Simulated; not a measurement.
How well does each level of theory give the work function of the (110) face of fcc Au?

Reference value: 5.16 ± 0.2 eV (measured, temperature not stated; as tabulated in Patra et al. (2017), arXiv:1702.08515).

```
level (code)     value (eV)
---------------  ----------
LDA           5.37
PBE           4.99
PBEsol         ___
r²SCAN        4.99
HSE06         4.85
```

### Question
Some entries are withheld; supply them.

### Answer

- PBEsol, value (eV): 5.09

Differences against the reference: LDA +0.21 eV, PBE -0.17 eV, PBEsol -0.070 eV, r²SCAN -0.17 eV, HSE06 -0.31 eV.

Once the reference is moved by up to 0.22 eV (a margin picked here for doubts on the reference and the settings, and for temperature and zero-point motion) and values within 0.033 eV count as equal, the nearest can be PBEsol (-0.070 eV), PBE (-0.17 eV), r²SCAN (-0.17 eV) or LDA (+0.21 eV). Within the reference's own bar: PBE, PBEsol, r²SCAN; LDA lies at its edge.

Density-functional levels without +SOC have no spin–orbit coupling. Computed faces are unreconstructed. HSE06: exact exchange on metals is sensitive to the k mesh and can open a false gap. Values are at the level's own equilibrium cell; HSE06 at the r²SCAN cell, on a thinner slab (8 atomic layers against 12 for the other levels), which can shift its work function too. The program's density-functional and Hartree–Fock values are scalar-relativistic unless marked +SOC, with PAW data made under PBE.

Differences are worked out from the printed values.
